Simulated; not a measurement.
With plane-wave PAW PBEsol, RbCl in the rock salt structure (Fm-3m) relaxes to a = 6.543 Å. Rb has 6 nearest neighbours from 3.27 Å (octahedral); Cl has 6 nearest neighbours from 3.27 Å (octahedral). Its formation energy from the elements is -1.94 eV/atom, with no fitted shifts.

The Kohn–Sham gap is 4.90 eV (direct). The valence maximum lies at Γ and the conduction minimum at Γ. The screened hybrid HSE06 puts the gap at 6.36 eV. Gap from PBEsol with spin–orbit coupling: 4.85 eV. Electrons at the band edge weigh 0.42 mₑ (isotropic).

The bulk modulus is 16.5 GPa. The relaxed-ion elastic constants in GPa are C11 = 38.8, C12 = 5.4, C44 = 5.1. The elastic constants imply a Debye temperature near 173 K. Perturbation theory gives ε∞ = 2.39. Born charges are Rb +1.17, Cl -1.17 e.

Measured, for comparison: gap (eV) 8.50 [temperature not stated; as given in arXiv:cond-mat/9809176] against 4.90 (4.85 with spin–orbit coupling); HSE06 6.36; a (Å) 6.532 [0 K or low temperature; as given in Klaus Doll, Hermann Stoll, Physical review. B, Condensed matter (1998), arXiv:cond-mat/9801031] against 6.543; B₀ (GPa) 18.7 [0 K or low temperature; 4 K; as given in Klaus Doll, Hermann Stoll, Physical review. B, Condensed matter (1998), arXiv:cond-mat/9801031] against 16.5. The calculation is for a static lattice.

Symmetry was held in the PBEsol relaxation. The references are the lowest solids computed at this level, not always the standard phases (solids in place of the gases). Spin–orbit coupling is left out wherever it is not named.

Potentials: the later of the program's two PAW sets.
